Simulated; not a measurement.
**AlBH (doublet): one geometry, many settings at scale of all distances = 1.000**

Aim: run AlBH (doublet) at one geometry under a spread of methods and options, and see what each costs and gives.

Program: an electronic-structure code, Gaussian basis. Level of theory: the settings change from run to run. These are calculated values, not measurements.

16 further runs of the same task are left out: 1 for a known fault of the program, 12 that didn't finish, 3 set aside as unsound or not needed.

### Step 1. What is computed

The geometry derives from a PBE0/def2-TZVP stationary point (not a proven minimum). All distances are scaled together.

3 atoms, charge 0, spin multiplicity 2.

Atoms are counted from 1 here; the program's logs count them from 0.

Bond lengths: B1–Al2 2.077 Å, Al2–H3 1.601 Å. Angles: B1–Al2–H3 125.0°.

Geometry (Å):

```xyz
3
charge 0, multiplicity 2
B     0.0000   -0.1388    1.5159
Al    0.0000    0.0968   -0.5473
H     0.0000   -1.1027   -1.6081
```

### Step 2. BCCD on UHF/STO-3G

in.yaml reads:

```yaml
crystal:
  periodic: [false, false, false]
  atoms:
    - {symbol: B, position_ang: [0.000000, -0.138799, 1.515922]}
    - {symbol: Al, position_ang: [0.000000, 0.096806, -0.547327]}
    - {symbol: H, position_ang: [0.000000, -1.102664, -1.608146]}
basis:
  gaussian: {orbitals: STO-3G}
magnetization: {spin_polarized: true, initial_magnetization: 1}
correlation: {method: bccd, electrons: outside_noble_gas}
scf: {lower_state_search: off}
```

Started as:

```sh
dft run in.yaml --threads 1 --pin off --events-out ev --progress --plain --max-ram 2393MiB
```

Log:

```text
Functional definition: HF
  name "HF"
  cite "Fock, Z. Phys. 61, 126 (1930) doi:10.1007/BF01340294"
  parent pbe
  exchange = exact_x
  correlation = 0
these checks for a lower state are left out or cut short: stability, starts, cluster_reference, orbital_swaps, neighbouring_geometries, increment
166 factors; integrals over basis functions are off by at most 1.6e-4 eV
mean field evaluation 1: about -7174.2825 eV, gradient 7.4e0 eV
mean field evaluation 2: about -7174.2891 eV, gradient 7.4e0 eV
mean field evaluation 4: about -7175.1246 eV, gradient 1.6e0 eV
mean field evaluation 8: about -7174.9697 eV, gradient 1.2e0 eV
mean field evaluation 16: about -7175.7591 eV, gradient 1.3e-5 eV
mean field -7175.75913992 eV, -263.7042844877 hartree, gradient 2.7e-6 eV, S^2 1.307541; 0 other end points of the search recorded, 0 dependent functions left out
6 core orbitals not correlated: weight in the atoms' cores, before any rotation towards them, 0.999 or more for the frozen orbitals, at most 0.000 for the correlated occupied ones
reference -7175.75913992 eV, -263.7042844877 hartree; 4, 3 occupied and 5, 6 virtual orbitals, 166 factors
second order -0.96833795 eV of doubles, -0.00000000 eV of singles
cycle   1  -1.36732747 eV  change   -4.0e-1 eV  update   7.6e-2
cycle   2  -1.75618467 eV  change   -3.9e-1 eV  update   5.2e-2
cycle   3  -1.87978297 eV  change   -1.2e-1 eV  update   3.5e-2
cycle   4  -1.97593808 eV  change   -9.6e-2 eV  update   2.7e-2
cycle   5  -2.02789478 eV  change   -5.2e-2 eV  update   2.4e-2
cycle   6  -2.08352297 eV  change   -5.6e-2 eV  update   2.1e-2
cycle   7  -2.22392628 eV  change   -1.4e-1 eV  update   1.7e-2
cycle   8  -2.25486701 eV  change   -3.1e-2 eV  update   2.0e-2
cycle   9  -2.34844717 eV  change   -9.4e-2 eV  update   2.3e-2
cycle  10  -2.09876031 eV  change    2.5e-1 eV  update   2.4e-2
cycle  11  -2.10124311 eV  change   -2.5e-3 eV  update   6.0e-3
cycle  12  -2.16451675 eV  change   -6.3e-2 eV  update   3.4e-3
cycle  13  -2.08361606 eV  change    8.1e-2 eV  update   5.4e-3
cycle  14  -2.08818603 eV  change   -4.6e-3 eV  update   2.2e-3
cycle  15  -2.10038503 eV  change   -1.2e-2 eV  update   1.4e-3
cycle  16  -2.10023495 eV  change    1.5e-4 eV  update   3.4e-4
cycle  17  -2.10151886 eV  change   -1.3e-3 eV  update   2.7e-4
cycle  18  -2.10142053 eV  change    9.8e-5 eV  update   2.0e-4
cycle  19  -2.10128412 eV  change    1.4e-4 eV  update   1.5e-4
cycle  20  -2.10147040 eV  change   -1.9e-4 eV  update   8.7e-5
cycle  21  -2.10143648 eV  change    3.4e-5 eV  update   5.1e-5
cycle  22  -2.10143985 eV  change   -3.4e-6 eV  update   3.3e-5
cycle  23  -2.10147998 eV  change   -4.0e-5 eV  update   2.2e-5
cycle  24  -2.10149394 eV  change   -1.4e-5 eV  update   1.5e-5
cycle  25  -2.10148796 eV  change    6.0e-6 eV  update   8.8e-6
cycle  26  -2.10148664 eV  change    1.3e-6 eV  update   5.0e-6
cycle  27  -2.10149010 eV  change   -3.5e-6 eV  update   3.7e-6
cycle  28  -2.10149231 eV  change   -2.2e-6 eV  update   2.4e-6
cycle  29  -2.10149416 eV  change   -1.8e-6 eV  update   1.6e-6
cycle  30  -2.10149415 eV  change    3.7e-9 eV  update   1.2e-6
Total energy: -7177.86063407 eV, -263.7815129733 hartree
Checks for a lower state left out: stability, starts, cluster_reference, orbital_swaps, neighbouring_geometries, increment
```

It took 0.24 s on 1 thread of Arm Neoverse V1, shared host.

From the report: ⟨S²⟩ of the determinant 1.308 (pure doublet: 0.75); correlation -2.1015 eV; largest double amplitude 0.29. The determinant is far from a pure spin state, so its energy mixes those of several spin states (harmless only where they are near-degenerate, as at dissociation).

### Step 3. NEVPT2(5,4)/6-31G

in.yaml reads:

```yaml
crystal:
  periodic: [false, false, false]
  atoms:
    - {symbol: B, position_ang: [0.000000, -0.138799, 1.515922]}
    - {symbol: Al, position_ang: [0.000000, 0.096806, -0.547327]}
    - {symbol: H, position_ang: [0.000000, -1.102664, -1.608146]}
basis:
  gaussian: {orbitals: 6-31G, fitting: {mean_field: def2-universal-jkfit}}
magnetization: {spin_polarized: false, initial_magnetization: 1}
correlation: {method: sc_nevpt2, electrons: outside_noble_gas, active_space: {window: {electrons: 5, orbitals: 4}}}
scf: {lower_state_search: off}
```

The command is unchanged.

Log:

```text
Functional definition: HF
  name "HF"
  cite "Fock, Z. Phys. 61, 126 (1930) doi:10.1007/BF01340294"
  parent pbe
  exchange = exact_x
  correlation = 0
these checks for a lower state are left out or cut short: stability, starts, cluster_reference, orbital_swaps, neighbouring_geometries, increment
221 factors; integrals over basis functions are off by at most 1.0e-1 eV
mean field evaluation 1: about -7262.8206 eV, gradient 8.8e0 eV
mean field evaluation 2: about -7263.4556 eV, gradient 6.5e0 eV
mean field evaluation 4: about -7263.6906 eV, gradient 6.1e-1 eV
mean field evaluation 8: about -7263.7048 eV, gradient 1.7e-6 eV
mean field -7263.70479696 eV, -266.9362277722 hartree, gradient 1.7e-6 eV, S^2 0.750000; 0 other end points of the search recorded, 0 dependent functions left out
reference -7263.70479696 eV, -266.9362277722 hartree; 10, 9 occupied and 14, 15 virtual orbitals, 221 factors
state -7265.08486794 eV, -266.9869444455 hartree
state -7265.08486794 eV, -266.9869444455 hartree; corrected -7266.27956464 eV, -267.0308487393 hartree
Total energy: -7266.27956464 eV, -267.0308487393 hartree
Checks for a lower state left out: stability, starts, cluster_reference, orbital_swaps, neighbouring_geometries, increment
```

Run time: 0.27 s. Hardware: 1 thread of Arm Neoverse V1, shared host.

From the report: 24 determinants; active occupations 1.99, 1.74, 1.01, 0.25.

### Step 4. MRCISD+Q(3,2)/STO-3G

in.yaml reads:

```yaml
crystal:
  periodic: [false, false, false]
  atoms:
    - {symbol: B, position_ang: [0.000000, -0.138799, 1.515922]}
    - {symbol: Al, position_ang: [0.000000, 0.096806, -0.547327]}
    - {symbol: H, position_ang: [0.000000, -1.102664, -1.608146]}
basis:
  gaussian: {orbitals: STO-3G}
magnetization: {spin_polarized: false, initial_magnetization: 1}
correlation: {method: fic_mrcisd_q, electrons: outside_noble_gas, active_space: {window: {electrons: 3, orbitals: 2}}}
```

Same command.

Log:

```text
Functional definition: HF
  name "HF"
  cite "Fock, Z. Phys. 61, 126 (1930) doi:10.1007/BF01340294"
  parent pbe
  exchange = exact_x
  correlation = 0
166 factors; integrals over basis functions are off by at most 1.6e-4 eV
mean field evaluation 1: about -7174.2769 eV, gradient 1.0e1 eV
mean field evaluation 2: about -7174.2836 eV, gradient 1.0e1 eV
mean field evaluation 4: about -7174.9686 eV, gradient 7.7e-1 eV
mean field evaluation 8: about -7175.0171 eV, gradient 2.6e-3 eV
mean field evaluation 16: about -7171.3255 eV, gradient 2.1e1 eV
mean field evaluation 32: about -7171.6949 eV, gradient 7.6e-3 eV
mean field evaluation 64: about -7174.9202 eV, gradient 9.9e-1 eV
mean field evaluation 96: about -7174.8207 eV, gradient 2.1e-6 eV
mean field evaluation 128: about -7171.6907 eV, gradient 2.3e-6 eV
mean field -7175.01640668 eV, -263.6769895445 hartree, gradient 2.6e-6 eV, S^2 0.750000; 11 other end points of the search recorded, 0 dependent functions left out
reference -7175.01640668 eV, -263.6769895445 hartree; 10, 9 occupied and 5, 6 virtual orbitals, 166 factors
state -7175.01640668 eV, -263.6769895445 hartree
contracted CI cycle   1: correlation 0.00000000 eV, 0.0000000000 hartree, residual 7.77e0 eV
contracted CI cycle   2: correlation -2.32610297 eV, -0.0854827074 hartree, residual 2.46e0 eV
contracted CI cycle   3: correlation -2.61196908 eV, -0.0959880932 hartree, residual 1.19e0 eV
contracted CI cycle   4: correlation -2.67588077 eV, -0.0983368044 hartree, residual 6.13e-1 eV
contracted CI cycle   5: correlation -2.69038313 eV, -0.0988697563 hartree, residual 2.85e-1 eV
contracted CI cycle   6: correlation -2.69403720 eV, -0.0990040410 hartree, residual 1.38e-1 eV
contracted CI cycle   7: correlation -2.69486761 eV, -0.0990345581 hartree, residual 6.39e-2 eV
contracted CI cycle   8: correlation -2.69510161 eV, -0.0990431573 hartree, residual 4.04e-2 eV
contracted CI cycle   9: correlation -2.69519484 eV, -0.0990465834 hartree, residual 2.15e-2 eV
contracted CI cycle  10: correlation -2.69521513 eV, -0.0990473292 hartree, residual 1.02e-2 eV
contracted CI cycle  11: correlation -2.69521976 eV, -0.0990474993 hartree, residual 4.70e-3 eV
contracted CI cycle  12: correlation -2.69522089 eV, -0.0990475407 hartree, residual 2.74e-3 eV
contracted CI cycle  13: correlation -2.69522128 eV, -0.0990475553 hartree, residual 1.65e-3 eV
contracted CI cycle  14: correlation -2.69522141 eV, -0.0990475600 hartree, residual 9.42e-4 eV
state -7175.01640668 eV, -263.6769895445 hartree; corrected -7178.19312872 eV, -263.7937319263 hartree
state -7174.96950375 eV, -263.6752658936 hartree
contracted CI cycle   1: correlation 0.00000000 eV, 0.0000000000 hartree, residual 7.35e0 eV
contracted CI cycle   2: correlation -2.02569204 eV, -0.0744428096 hartree, residual 1.95e0 eV
contracted CI cycle   3: correlation -2.21489729 eV, -0.0813959740 hartree, residual 8.82e-1 eV
contracted CI cycle   4: correlation -2.26222409 eV, -0.0831352021 hartree, residual 5.57e-1 eV
contracted CI cycle   5: correlation -2.28314941 eV, -0.0839041931 hartree, residual 4.08e-1 eV
contracted CI cycle   6: correlation -2.29053845 eV, -0.0841757353 hartree, residual 1.96e-1 eV
contracted CI cycle   7: correlation -2.29206823 eV, -0.0842319537 hartree, residual 9.41e-2 eV
contracted CI cycle   8: correlation -2.29251547 eV, -0.0842483898 hartree, residual 5.29e-2 eV
contracted CI cycle   9: correlation -2.29264498 eV, -0.0842531491 hartree, residual 2.70e-2 eV
contracted CI cycle  10: correlation -2.29267385 eV, -0.0842542099 hartree, residual 1.34e-2 eV
contracted CI cycle  11: correlation -2.29268109 eV, -0.0842544759 hartree, residual 6.79e-3 eV
contracted CI cycle  12: correlation -2.29268325 eV, -0.0842545553 hartree, residual 3.38e-3 eV
contracted CI cycle  13: correlation -2.29268382 eV, -0.0842545764 hartree, residual 1.69e-3 eV
contracted CI cycle  14: correlation -2.29268396 eV, -0.0842545816 hartree, residual 8.36e-4 eV
contracted CI cycle  15: correlation -2.29268399 eV, -0.0842545827 hartree, residual 4.27e-4 eV
state -7174.96950375 eV, -263.6752658936 hartree; corrected -7177.70028105 eV, -263.7756201085 hartree
state -7175.01640668 eV, -263.6769895445 hartree; corrected -7178.19312872 eV, -263.7937319263 hartree
WARN: 1 active orbitals are nearly empty or full. The corrections depend on them more than the energy does, and are more stable in an active space without them
Total energy: -7178.19312872 eV, -263.7937319263 hartree
```

Run time: 0.51 s. Hardware: 1 thread of Arm Neoverse V1, shared host.

From the report: 2 determinants; active occupations 2.00, 1.00. The report marks this result as in doubt.

[end of part 1 of 2]
